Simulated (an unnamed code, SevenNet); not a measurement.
## Rhombohedral A7 Bi: properties by level of theory

Reference values: lattice constant a 4.533 Å (measured, low temperature, zero-point motion not removed, hexagonal setting; as tabulated in Arnaud et al. (2016), arXiv:1602.08959); lattice parameter c 11.796 Å (measured, low temperature, zero-point motion not removed, hexagonal setting; as tabulated in Arnaud et al. (2016), arXiv:1602.08959).

```
level (code)           equilibrium lattice constant a (Å)  lattice parameter c (Å)
---------------------  ----------------------------------  -----------------------
SevenNet-0                                              ?                   11.716
r²SCAN (unnamed code)                                     4.531                   12.421
r²SCAN+rVV10 (unnamed code)                                   ?                        ?
PBE0 (unnamed code)                                       4.498                        ?
Hartree–Fock (unnamed code)                               4.399                        ?
```

Q: Complete the blanks.

A: 
- SevenNet-0, equilibrium lattice constant a (Å): 4.609
- r²SCAN+rVV10 (unnamed code), equilibrium lattice constant a (Å): 4.519
- r²SCAN+rVV10 (unnamed code), lattice parameter c (Å): 12.059
- PBE0 (unnamed code), lattice parameter c (Å): 12.442
- Hartree–Fock (unnamed code), lattice parameter c (Å): 22.722

Differences from the reference values (errors of the level alone only where the reference is corrected to a static lattice):

| level | lattice constant a (%) | lattice parameter c (%) |
|---|---|---|
| SevenNet-0 | +1.68 | -0.68 |
| r²SCAN | -0.04 | +5.30 |
| r²SCAN+rVV10 | -0.31 | +2.23 |
| PBE0 | -0.77 | +5.48 |
| Hartree–Fock | -2.96 | +93 |

Nearest: lattice constant a, not ranked (one source); lattice parameter c, not ranked (one source). Values with a doubt, or to which a potential was fitted, aren't ranked.

Machine-learned potentials (SevenNet-0) are trained on DFT data: a solid inside that data is no test of them.

Caveats: the cell comes from a level without a dispersion term, which matters for the spacing of layers, chains or molecules (r²SCAN, PBE0, Hartree–Fock); the layers are barely bound, so c is rough: the printed cell has 63.5 Å³/atom, while a fit of the pressure puts the equilibrium at 64.9 Å³/atom (Hartree–Fock). The unnamed code's density-functional and Hartree–Fock values are scalar-relativistic unless marked +SOC, with PAW data made under PBE.

Differences are worked out from the printed values.

Computed values are for the static lattice.
